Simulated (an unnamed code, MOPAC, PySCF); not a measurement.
System: pyridine, C₅H₅N, charge 0, multiplicity 1. SMILES: c1ncccc1
Geometry: optimised at B3LYP-D3(BJ)/def2-TZVP (unnamed code).

Quantity: enthalpy of formation at 298 K, in kcal/mol. Terms: UHF or UKS for open shells; no dispersion term unless named; no spin-orbit coupling; LANL2DZ all-electron up to Ne; non-relativistic; 6-31G* and kin with 6d, 5d where marked; 6-311+G** with 5d. Ab initio and DFT rows: single points at B3LYP-D3(BJ) geometries (unnamed code), with unscaled harmonic terms from B3LYP/6-31G* at its own minima, enthalpies of formation by atomisation with measured atoms. Semi-empirical rows: MOPAC heats of formation at their own minima for 298 K. The Hartree-Fock reference of c1ccncc1 is unstable towards a lower, spin-broken solution.

Measured values: G2/97 table in ASE (Curtiss et al.); they hold spin-orbit and core effects, anharmonicity. 

Value to compare with, the measured value: 33.6 kcal/mol.

```
level              program  enthalpy of formation at 298 K (kcal/mol)   error
-----------------  -------  -----------------------------------------  ------
AM1                  MOPAC                                       32.0    -1.6
PM3                  MOPAC                                       30.3    -3.3
PM6                  MOPAC                                       33.9     0.3
HF/3-21G           unnamed                                      444.5   410.9
HF/LANL2DZ         unnamed                                      455.1   421.5
HF/6-311+G**       unnamed                                      389.6   356.0
PBE/3-21G          unnamed                                        9.0   -24.6
PBE/LANL2DZ        unnamed                                       34.0     0.4
PBE/6-311+G**      unnamed                                       -4.5   -38.1
B3LYP/STO-3G       unnamed                                     -102.1  -135.7
B3LYP/3-21G        unnamed                                       69.5    35.9
B3LYP/6-31G*       unnamed                                       37.8     4.2
B3LYP/6-31G**      unnamed                                       33.0    -0.6
M06-2X/def2-TZVPD    PySCF                                       32.7    -0.9
```

Among the 13 habitual levels, HF/LANL2DZ lies farthest from the measured value (421.5 kcal/mol); 7 of 13 lie above it, and their mean absolute error is 110.2 kcal/mol, the median 24.6. One case shows no general order.

The levels are drawn from those run, B3LYP/6-31G* more often than the rest, none by its result; runs whose electronic state is in doubt are left out.
